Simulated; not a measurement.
# P₃H (triplet): correlated methods under varied settings

What do other methods and options give for P₃H (triplet) at this geometry, and how long do they take?

The runs use an electronic-structure code, Gaussian basis; the settings change from run to run.

24 further runs of the same task are left out: 2 for a known fault of the program, 8 that didn't finish, 14 set aside as unsound or not needed. Runs told in other sessions of the task aren't counted.

**1. The system**

The geometry is a PBE0/def2-TZVP stationary point (not a proven minimum).

4 atoms, charge 0, spin multiplicity 3.

Atoms are counted from 1 here; the program's logs count them from 0.

Bond lengths: P1–P2 2.053 Å, P2–P3 2.103 Å, P3–H4 1.429 Å. Angles: P1–P2–P3 100.7°, P2–P3–H4 93.1°.

**2. HF (ROHF)/cc-pVDZ**

Input file in.yaml:

```yaml
crystal:
  periodic: [false, false, false]
  atoms:
    - {symbol: P, position_ang: [0.000000, -0.420687, 1.624731]}
    - {symbol: P, position_ang: [0.000000, 0.877658, 0.034390]}
    - {symbol: P, position_ang: [0.000000, -0.475425, -1.576041]}
    - {symbol: H, position_ang: [0.000000, 0.567083, -2.553023]}
basis:
  gaussian: {orbitals: cc-pVDZ}
magnetization: {spin_polarized: false, initial_magnetization: 2}
hamiltonian: {xc: hf}
scf: {lower_state_search: light}
output: {orbitals: {seedname: orbitals}}
```

Launch:

```
dft run in.yaml --threads 1 --pin off --events-out ev --progress --plain --max-ram 2393MiB
```

Output:

```text
Functional definition: HF
  name "HF"
  cite "Fock, Z. Phys. 61, 126 (1930) doi:10.1007/BF01340294"
  parent pbe
  exchange = exact_x
  correlation = 0
623 factors; integrals over basis functions are off by at most 1.3e-3 eV
mean field evaluation 1: about -27829.3020 eV, gradient 9.2e0 eV
mean field evaluation 2: about -27829.3399 eV, gradient 9.3e0 eV
mean field evaluation 4: about -27830.1743 eV, gradient 2.4e0 eV
mean field evaluation 8: about -27830.2296 eV, gradient 3.7e-1 eV
mean field evaluation 16: about -27830.2310 eV, gradient 4.8e-3 eV
mean field evaluation 32: about -27830.2987 eV, gradient 4.6e-2 eV
mean field evaluation 64: about -27830.0361 eV, gradient 1.6e0 eV
mean field evaluation 96: about -27827.9594 eV, gradient 7.3e-1 eV
mean field evaluation 128: about -27816.8707 eV, gradient 1.0e1 eV
mean field -27830.29967856 eV, -1022.7446491326 hartree, gradient 2.9e-5 eV, S^2 2.000000; 2 other end points of the search recorded, 0 dependent functions left out
reference -27830.29967856 eV, -1022.7446491326 hartree; 24, 22 occupied and 35, 37 virtual orbitals, 623 factors
Total energy: -27830.29967856 eV, -1022.7446491326 hartree
```

It took 2.8 s on 1 thread of Arm Neoverse V1, shared host.

**3. CCSD on UHF/cc-pVDZ**

in.yaml, as its differences from that of step 2:

```diff
@@ -9,5 +9,5 @@
   gaussian: {orbitals: cc-pVDZ}
-magnetization: {spin_polarized: false, initial_magnetization: 2}
-hamiltonian: {xc: hf}
-scf: {lower_state_search: light}
-output: {orbitals: {seedname: orbitals}}
+magnetization: {spin_polarized: true, initial_magnetization: 2}
+correlation: {method: ccsd, electrons: outside_noble_gas}
+accuracy: high
+scf: {lower_state_search: off}
```

The command is unchanged.

Output:

```text
Functional definition: HF
  name "HF"
  cite "Fock, Z. Phys. 61, 126 (1930) doi:10.1007/BF01340294"
  parent pbe
  exchange = exact_x
  correlation = 0
these checks for a lower state are left out or cut short: stability, starts, cluster_reference, orbital_swaps, neighbouring_geometries, increment
1277 factors; integrals over basis functions are off by at most 3.1e-9 eV
mean field evaluation 1: about -27829.3077 eV, gradient 8.1e0 eV
mean field evaluation 2: about -27829.3559 eV, gradient 8.1e0 eV
mean field evaluation 4: about -27830.7592 eV, gradient 2.8e0 eV
mean field evaluation 8: about -27831.1741 eV, gradient 3.0e-1 eV
mean field evaluation 16: about -27831.1771 eV, gradient 2.3e-8 eV
mean field -27831.17713493 eV, -1022.7768950593 hartree, gradient 6.5e-8 eV, S^2 2.438289; 0 other end points of the search recorded, 0 dependent functions left out
15 core orbitals not correlated: weight in the atoms' cores, before any rotation towards them, 1.000 or more for the frozen orbitals, at most 0.000 for the correlated occupied ones
reference -27831.17713493 eV, -1022.7768950593 hartree; 9, 7 occupied and 35, 37 virtual orbitals, 1277 factors
second order -7.68057847 eV of doubles, -0.00000000 eV of singles
cycle   1  -8.53446539 eV  change   -8.5e-1 eV  update   1.1e-1
cycle   2  -8.98226507 eV  change   -4.5e-1 eV  update   5.0e-2
cycle   3  -9.10093301 eV  change   -1.2e-1 eV  update   3.4e-2
cycle   4  -9.14023427 eV  change   -3.9e-2 eV  update   2.1e-2
cycle   5  -9.15394121 eV  change   -1.4e-2 eV  update   7.7e-3
cycle   6  -9.15848954 eV  change   -4.5e-3 eV  update   2.7e-3
cycle   7  -9.15987830 eV  change   -1.4e-3 eV  update   1.1e-3
cycle   8  -9.16021169 eV  change   -3.3e-4 eV  update   4.9e-4
cycle   9  -9.16023961 eV  change   -2.8e-5 eV  update   2.5e-4
cycle  10  -9.16025240 eV  change   -1.3e-5 eV  update   1.4e-4
cycle  11  -9.16029706 eV  change   -4.5e-5 eV  update   7.9e-5
cycle  12  -9.16025861 eV  change    3.8e-5 eV  update   4.2e-5
cycle  13  -9.16023370 eV  change    2.5e-5 eV  update   2.4e-5
cycle  14  -9.16022486 eV  change    8.8e-6 eV  update   1.3e-5
cycle  15  -9.16023313 eV  change   -8.3e-6 eV  update   6.7e-6
cycle  16  -9.16023535 eV  change   -2.2e-6 eV  update   3.3e-6
cycle  17  -9.16023467 eV  change    6.7e-7 eV  update   1.7e-6
cycle  18  -9.16023315 eV  change    1.5e-6 eV  update   1.0e-6
cycle  19  -9.16023309 eV  change    5.7e-8 eV  update   4.8e-7
cycle  20  -9.16023342 eV  change   -3.3e-7 eV  update   2.6e-7
cycle  21  -9.16023358 eV  change   -1.6e-7 eV  update   1.2e-7
cycle  22  -9.16023364 eV  change   -6.4e-8 eV  update   6.2e-8
cycle  23  -9.16023368 eV  change   -3.7e-8 eV  update   4.4e-8
cycle  24  -9.16023370 eV  change   -2.7e-8 eV  update   1.1e-7
cycle  25  -9.16023369 eV  change    1.4e-8 eV  update   4.3e-8
cycle  26  -9.16023366 eV  change    2.6e-8 eV  update   2.2e-8
cycle  27  -9.16023364 eV  change    2.7e-8 eV  update   1.3e-8
cycle  28  -9.16023362 eV  change    2.2e-8 eV  update   6.6e-9
cycle  29  -9.16023361 eV  change    5.0e-9 eV  update   2.5e-9
cycle  30  -9.16023361 eV  change    1.7e-9 eV  update   1.1e-9
Total energy: -27840.33736854 eV, -1023.1135274354 hartree
Checks for a lower state left out: stability, starts, cluster_reference, orbital_swaps, neighbouring_geometries, increment
```

Run time: 5.5 s. Hardware: 1 thread of Arm Neoverse V1, shared host.

From the report: ⟨S²⟩ of the determinant 2.438 (pure triplet: 2.00); correlation -9.1602 eV; T1 0.044; largest double amplitude 0.11.

**4. CCSD(T)/6-31G***

Input file in.yaml:

```yaml
crystal:
  periodic: [false, false, false]
  atoms:
    - {symbol: P, position_ang: [0.000000, -0.420687, 1.624731]}
    - {symbol: P, position_ang: [0.000000, 0.877658, 0.034390]}
    - {symbol: P, position_ang: [0.000000, -0.475425, -1.576041]}
    - {symbol: H, position_ang: [0.000000, 0.567083, -2.553023]}
basis:
  gaussian: {orbitals: "6-31G*"}
magnetization: {spin_polarized: false, initial_magnetization: 2}
hamiltonian: {xc: {name: B3LYP}}
correlation: {method: ccsd_t, electrons: outside_noble_gas, diis_vectors: 2}
```

The command is unchanged.

Output:

```text
Functional definition: B3LYP
  name "B3LYP"
  cite "Stephens, Devlin, Chabalowski & Frisch, J. Phys. Chem. 98, 11623 (1994) doi:10.1021/j100096a001"
  cite "Becke, Phys. Rev. A 38, 3098 (1988) doi:10.1103/PhysRevA.38.3098"
  cite "Lee, Yang & Parr, Phys. Rev. B 37, 785 (1988) doi:10.1103/PhysRevB.37.785"
  cite "Vosko, Wilk & Nusair, Can. J. Phys. 58, 1200 (1980) doi:10.1139/p80-159"
  parameter a0 = 0.2
  parameter ax = 0.72
  parameter ac = 0.81
  exchange = (1 - a0 - ax)*slater_x + ax*b88_x + a0*exact_x
  correlation = (1 - ac)*vwn_rpa_c + ac*lyp_c
531 factors; integrals over basis functions are off by at most 8.4e-4 eV
mean field evaluation 1: about -27880.0390 eV, gradient 8.9e0 eV
mean field evaluation 2: about -27880.1565 eV, gradient 8.6e0 eV
mean field evaluation 4: about -27880.4368 eV, gradient 3.6e0 eV
mean field evaluation 8: about -27880.5042 eV, gradient 1.7e-1 eV
mean field evaluation 16: about -27880.5045 eV, gradient 2.5e-3 eV
mean field evaluation 32: about -27879.4784 eV, gradient 3.7e0 eV
mean field -27880.50450423 eV, -1024.5896424458 hartree, gradient 8.7e-6 eV, S^2 2.000000; 2 other end points of the search recorded, 0 dependent functions left out
mean field evaluation 64: about -27827.1334 eV, gradient 5.1e-1 eV
15 core orbitals not correlated: weight in the atoms' cores, before any rotation towards them, 1.000 or more for the frozen orbitals, at most 0.000 for the correlated occupied ones
reference -27827.96275621 eV, -1022.6587688199 hartree; 9, 7 occupied and 35, 37 virtual orbitals, 531 factors
second order -8.51200146 eV of doubles, -0.51443298 eV of singles
cycle   1  -9.16876782 eV  change   -1.4e-1 eV  update   1.1e-1
cycle   2  -9.52982952 eV  change   -3.6e-1 eV  update   4.7e-2
cycle   3  -9.67243498 eV  change   -1.4e-1 eV  update   2.1e-2
cycle   4  -9.68778638 eV  change   -1.5e-2 eV  update   9.3e-3
cycle   5  -9.69308155 eV  change   -5.3e-3 eV  update   4.7e-3
cycle   6  -9.69092668 eV  change    2.2e-3 eV  update   2.5e-3
cycle   7  -9.69062526 eV  change    3.0e-4 eV  update   1.4e-3
cycle   8  -9.68981868 eV  change    8.1e-4 eV  update   8.1e-4
cycle   9  -9.68956001 eV  change    2.6e-4 eV  update   4.2e-4
cycle  10  -9.68934323 eV  change    2.2e-4 eV  update   2.4e-4
cycle  11  -9.68922388 eV  change    1.2e-4 eV  update   1.4e-4
cycle  12  -9.68914489 eV  change    7.9e-5 eV  update   9.5e-5
cycle  13  -9.68910091 eV  change    4.4e-5 eV  update   6.0e-5
cycle  14  -9.68909063 eV  change    1.0e-5 eV  update   4.0e-5
cycle  15  -9.68908163 eV  change    9.0e-6 eV  update   2.4e-5
cycle  16  -9.68908765 eV  change   -6.0e-6 eV  update   1.5e-5
perturbative correction -0.48008453 eV, -0.0176427811 hartree
Total energy: -27838.13192839 eV, -1023.0324790047 hartree
```

Run time: 8.5 s. Hardware: 1 thread of Arm Neoverse V1, shared host.

From the report: correlation -10.1692 eV; T1 0.037; largest double amplitude 0.13. The orbitals are Kohn-Sham ones, so correlation energy and T1 don't compare with those on Hartree-Fock orbitals.

**5. BCCD on UHF/cc-pVDZ**

Input file in.yaml:

```yaml
crystal:
  periodic: [false, false, false]
  atoms:
    - {symbol: P, position_ang: [0.000000, -0.420687, 1.624731]}
    - {symbol: P, position_ang: [0.000000, 0.877658, 0.034390]}
    - {symbol: P, position_ang: [0.000000, -0.475425, -1.576041]}
    - {symbol: H, position_ang: [0.000000, 0.567083, -2.553023]}
basis:
  gaussian: {orbitals: cc-pVDZ}
magnetization: {spin_polarized: true, initial_magnetization: 2}
correlation: {method: bccd, electrons: outside_noble_gas}
scf: {lower_state_search: off}
```

The command is unchanged.

Output:

```text
Functional definition: HF
  name "HF"
  cite "Fock, Z. Phys. 61, 126 (1930) doi:10.1007/BF01340294"
  parent pbe
  exchange = exact_x
  correlation = 0
these checks for a lower state are left out or cut short: stability, starts, cluster_reference, orbital_swaps, neighbouring_geometries, increment
623 factors; integrals over basis functions are off by at most 1.3e-3 eV
mean field evaluation 1: about -27829.3156 eV, gradient 8.1e0 eV
mean field evaluation 2: about -27829.3546 eV, gradient 8.1e0 eV
mean field evaluation 4: about -27830.7587 eV, gradient 2.8e0 eV
mean field evaluation 8: about -27831.1741 eV, gradient 2.9e-1 eV
mean field -27831.17701546 eV, -1022.7768906690 hartree, gradient 2.2e-6 eV, S^2 2.438289; 0 other end points of the search recorded, 0 dependent functions left out
15 core orbitals not correlated: weight in the atoms' cores, before any rotation towards them, 1.000 or more for the frozen orbitals, at most 0.000 for the correlated occupied ones
reference -27831.17701546 eV, -1022.7768906690 hartree; 9, 7 occupied and 35, 37 virtual orbitals, 623 factors
second order -7.68055197 eV of doubles, -0.00000000 eV of singles
cycle   1  -8.59714981 eV  change   -9.2e-1 eV  update   1.1e-1
cycle   2  -9.04563290 eV  change   -4.5e-1 eV  update   5.2e-2
cycle   3  -9.14138290 eV  change   -9.6e-2 eV  update   3.7e-2
cycle   4  -9.14004148 eV  change    1.3e-3 eV  update   2.4e-2
cycle   5  -9.12720570 eV  change    1.3e-2 eV  update   1.0e-2
cycle   6  -9.12476439 eV  change    2.4e-3 eV  update   3.6e-3
cycle   7  -9.12486586 eV  change   -1.0e-4 eV  update   1.4e-3
cycle   8  -9.12527033 eV  change   -4.0e-4 eV  update   7.1e-4
cycle   9  -9.12530334 eV  change   -3.3e-5 eV  update   4.3e-4
cycle  10  -9.12517006 eV  change    1.3e-4 eV  update   2.7e-4
cycle  11  -9.12523727 eV  change   -6.7e-5 eV  update   1.8e-4
cycle  12  -9.12525499 eV  change   -1.8e-5 eV  update   1.1e-4
cycle  13  -9.12521891 eV  change    3.6e-5 eV  update   6.4e-5
cycle  14  -9.12519514 eV  change    2.4e-5 eV  update   3.5e-5
cycle  15  -9.12519438 eV  change    7.5e-7 eV  update   2.1e-5
cycle  16  -9.12519635 eV  change   -2.0e-6 eV  update   1.0e-5
Total energy: -27840.30221182 eV, -1023.1122354497 hartree
Checks for a lower state left out: stability, starts, cluster_reference, orbital_swaps, neighbouring_geometries, increment
```

Wall time 2.4 s (1 thread of Arm Neoverse V1, shared host).

From the report: ⟨S²⟩ of the determinant 2.438 (pure triplet: 2.00); correlation -9.1252 eV; largest double amplitude 0.11.

**6. BCCD(T) on UHF/def2-SVP**

in.yaml, as its differences from that of step 5:

```diff
@@ -8,5 +8,6 @@
 basis:
-  gaussian: {orbitals: cc-pVDZ}
+  gaussian: {orbitals: def2-SVP}
 magnetization: {spin_polarized: true, initial_magnetization: 2}
-correlation: {method: bccd, electrons: outside_noble_gas}
-scf: {lower_state_search: off}
+correlation: {method: bccd_t, electrons: outside_noble_gas}
+scf: {omitted_lower_state_checks: [cluster_reference]}
+output: {forces: true}
```

Launched as before.

Output:

```text
Functional definition: HF
  name "HF"
  cite "Fock, Z. Phys. 61, 126 (1930) doi:10.1007/BF01340294"
  parent pbe
  exchange = exact_x
  correlation = 0
these checks for a lower state are left out or cut short: cluster_reference
529 factors; integrals over basis functions are off by at most 1.4e-3 eV
mean field evaluation 1: about -27820.3712 eV, gradient 8.4e0 eV
mean field evaluation 2: about -27820.3793 eV, gradient 8.4e0 eV
mean field evaluation 4: about -27821.7775 eV, gradient 2.9e0 eV
mean field evaluation 8: about -27822.2108 eV, gradient 9.7e-2 eV
mean field evaluation 16: about -27819.3636 eV, gradient 3.2e0 eV
mean field evaluation 32: about -27821.0693 eV, gradient 9.0e-1 eV
mean field -27822.21108247 eV, -1022.4473987088 hartree, gradient 1.4e-6 eV, S^2 2.445259; 3 other end points of the search recorded, 0 dependent functions left out
15 core orbitals not correlated: weight in the atoms' cores, before any rotation towards them, 1.000 or more for the frozen orbitals, at most 0.000 for the correlated occupied ones
reference -27822.21108247 eV, -1022.4473987088 hartree; 9, 7 occupied and 35, 37 virtual orbitals, 529 factors
second order -7.52510545 eV of doubles, -0.00000000 eV of singles
cycle   1  -8.44584762 eV  change   -9.2e-1 eV  update   1.1e-1
cycle   2  -8.89186974 eV  change   -4.5e-1 eV  update   5.2e-2
cycle   3  -8.98807953 eV  change   -9.6e-2 eV  update   3.6e-2
cycle   4  -8.98971215 eV  change   -1.6e-3 eV  update   2.4e-2
cycle   5  -8.97644791 eV  change    1.3e-2 eV  update   9.9e-3
cycle   6  -8.97470126 eV  change    1.7e-3 eV  update   3.6e-3
cycle   7  -8.97467087 eV  change    3.0e-5 eV  update   1.4e-3
cycle   8  -8.97502619 eV  change   -3.6e-4 eV  update   7.2e-4
cycle   9  -8.97506299 eV  change   -3.7e-5 eV  update   4.4e-4
cycle  10  -8.97494651 eV  change    1.2e-4 eV  update   2.9e-4
cycle  11  -8.97502474 eV  change   -7.8e-5 eV  update   1.9e-4
cycle  12  -8.97505700 eV  change   -3.2e-5 eV  update   1.1e-4
cycle  13  -8.97500767 eV  change    4.9e-5 eV  update   6.4e-5
cycle  14  -8.97498506 eV  change    2.3e-5 eV  update   3.3e-5
cycle  15  -8.97498253 eV  change    2.5e-6 eV  update   1.8e-5
cycle  16  -8.97498323 eV  change   -6.9e-7 eV  update   7.8e-6
cycle  17  -8.97498265 eV  change    5.8e-7 eV  update   3.9e-6
cycle  18  -8.97498100 eV  change    1.6e-6 eV  update   2.2e-6
cycle  19  -8.97498129 eV  change   -3.0e-7 eV  update   1.4e-6
cycle  20  -8.97498216 eV  change   -8.7e-7 eV  update   7.0e-7
perturbative correction -0.45695504 eV, -0.0167927881 hartree
the calculation of the forces begins
Total energy: -27831.64301968 eV, -1022.7940160079 hartree
Atom 0 at     0.000000    -0.420687     1.624731 Å, force    -0.000000    -0.479381     0.656081 eV/Å
Atom 1 at     0.000000     0.877658     0.034390 Å, force    -0.000000     0.790096    -0.190180 eV/Å
Atom 2 at     0.000000    -0.475425    -1.576041 Å, force     0.000000    -0.315894    -0.422125 eV/Å
Atom 3 at     0.000000     0.567083    -2.553023 Å, force    -0.000000     0.005179    -0.043777 eV/Å
Dipole moment:     0.000000     0.041311    -0.119260 e Å
Checks for a lower state left out: cluster_reference
```

It took 16 s on 1 thread of Arm Neoverse V1, shared host; peak memory 0.26 GiB.

From the report: ⟨S²⟩ of the determinant 2.445 (pure triplet: 2.00); correlation -9.4319 eV; largest double amplitude 0.12.

**7. BCCD(T) on UHF/STO-3G**

in.yaml, as its differences from that of step 6:

```diff
@@ -8,6 +8,6 @@
 basis:
-  gaussian: {orbitals: def2-SVP}
+  gaussian: {orbitals: STO-3G}
 magnetization: {spin_polarized: true, initial_magnetization: 2}
 correlation: {method: bccd_t, electrons: outside_noble_gas}
-scf: {omitted_lower_state_checks: [cluster_reference]}
+scf: {lower_state_search: off}
 output: {forces: true}
```

Launched as before.

Output:

```text
Functional definition: HF
  name "HF"
  cite "Fock, Z. Phys. 61, 126 (1930) doi:10.1007/BF01340294"
  parent pbe
  exchange = exact_x
  correlation = 0
these checks for a lower state are left out or cut short: starts, cluster_reference, orbital_swaps, neighbouring_geometries, increment
300 factors; integrals over basis functions are off by at most 2.3e-5 eV
mean field evaluation 1: about -27516.2158 eV, gradient 6.7e0 eV
mean field evaluation 2: about -27516.2510 eV, gradient 6.7e0 eV
mean field evaluation 4: about -27517.6128 eV, gradient 3.6e0 eV
mean field evaluation 8: about -27518.4979 eV, gradient 1.2e-1 eV
mean field -27518.49648665 eV, -1011.2860931776 hartree, gradient 1.8e-6 eV, S^2 2.658289; 0 other end points of the search recorded, 0 dependent functions left out
15 core orbitals not correlated: weight in the atoms' cores, before any rotation towards them, 1.000 or more for the frozen orbitals, at most 0.000 for the correlated occupied ones
reference -27518.49648665 eV, -1011.2860931776 hartree; 9, 7 occupied and 4, 6 virtual orbitals, 300 factors
second order -1.61647838 eV of doubles, -0.00000000 eV of singles
cycle   1  -2.04456315 eV  change   -4.3e-1 eV  update   8.4e-2
cycle   2  -2.42798104 eV  change   -3.8e-1 eV  update   5.7e-2
cycle   3  -2.56359402 eV  change   -1.4e-1 eV  update   3.7e-2
cycle   4  -2.63959771 eV  change   -7.6e-2 eV  update   2.3e-2
cycle   5  -2.64595128 eV  change   -6.4e-3 eV  update   1.2e-2
cycle   6  -2.65960373 eV  change   -1.4e-2 eV  update   5.5e-3
cycle   7  -2.65451021 eV  change    5.1e-3 eV  update   3.2e-3
cycle   8  -2.65663106 eV  change   -2.1e-3 eV  update   2.1e-3
cycle   9  -2.65805753 eV  change   -1.4e-3 eV  update   1.2e-3
cycle  10  -2.65830386 eV  change   -2.5e-4 eV  update   6.0e-4
cycle  11  -2.65880645 eV  change   -5.0e-4 eV  update   2.8e-4
cycle  12  -2.65924101 eV  change   -4.3e-4 eV  update   1.9e-4
cycle  13  -2.65914042 eV  change    1.0e-4 eV  update   1.3e-4
cycle  14  -2.65915174 eV  change   -1.1e-5 eV  update   8.9e-5
cycle  15  -2.65908365 eV  change    6.8e-5 eV  update   5.5e-5
cycle  16  -2.65905430 eV  change    2.9e-5 eV  update   2.9e-5
cycle  17  -2.65903983 eV  change    1.4e-5 eV  update   1.5e-5
cycle  18  -2.65903531 eV  change    4.5e-6 eV  update   8.4e-6
cycle  19  -2.65903733 eV  change   -2.0e-6 eV  update   3.6e-6
cycle  20  -2.65903837 eV  change   -1.0e-6 eV  update   1.8e-6
cycle  21  -2.65903858 eV  change   -2.1e-7 eV  update   6.6e-7
perturbative correction -0.06278461 eV, -0.0023072918 hartree
the calculation of the forces begins
mean field evaluation 16: about -27518.4638 eV, gradient 3.5e-2 eV
Total energy: -27521.21830984 eV, -1011.3861183348 hartree
Atom 0 at     0.000000    -0.420687     1.624731 Å, force     0.000000    -0.523682     0.710299 eV/Å
Atom 1 at     0.000000     0.877658     0.034390 Å, force     0.000000     0.767904    -0.299064 eV/Å
Atom 2 at     0.000000    -0.475425    -1.576041 Å, force    -0.000000    -0.117231    -0.459486 eV/Å
Atom 3 at     0.000000     0.567083    -2.553023 Å, force     0.000000    -0.126991     0.048252 eV/Å
Dipole moment:     0.000000     0.016977    -0.007500 e Å
Checks for a lower state left out: starts, cluster_reference, orbital_swaps, neighbouring_geometries, increment
```

It took 0.9 s on 1 thread of Arm Neoverse V1, shared host.

From the report: ⟨S²⟩ of the determinant 2.658 (pure triplet: 2.00); correlation -2.7218 eV; largest double amplitude 0.21. 

[end of part 1 of 2]
